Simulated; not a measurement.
According to PBEsol in a plane-wave PAW code, Fe in the bcc (W type) structure (Im-3m) relaxes to a = 2.786 Å.

Electronic character: metallic (no gap). The magnetic state found is ferromagnetic. The net moment is 2.08 μB per atom.

An equation-of-state fit gives a bulk modulus of 224 GPa. The relaxed-ion elastic constants in GPa are C11 = 325, C12 = 176, C44 = 137. The elastic constants imply a Debye temperature near 531 K.

Measured, for comparison: a (Å) 2.853 [static lattice; 0 K; as given in Daniel Mejia-Rodriguez, S. B. Trickey, Physical review. B. (2018), arXiv:1807.09216] against 2.786; B₀ (GPa) 174 [static lattice; 0 K; as given in H. Levämäki, M. P. J. Punkkinen, K. Kokko et al., Physical Review B (2014), arXiv:1402.3671] against 224; C11 (GPa) 243 [0 K or low temperature; 4 K; as given in Xianwei Sha, R. E. Cohen, Physical Review B (2006), arXiv:cond-mat/0612308] against 325. The calculation is for a static lattice.

The PBEsol relaxation kept the symmetry of its start. Magnetic state: ferromagnetic, chosen from 3 collinear starts compared on coarse meshes (ties went to the first, and starts can fall back to one state), not a proven ground state. Textbook magnetic order: ferromagnetic. As this level gives no gap, shear constants depend on the k-mesh and smearing (Fermi–Dirac, 0.1 eV here). On the denser mesh and wider smearing of the elastic run this cell carries a stress of 0.4 GPa.

Potentials: the later of the program's two PAW sets.
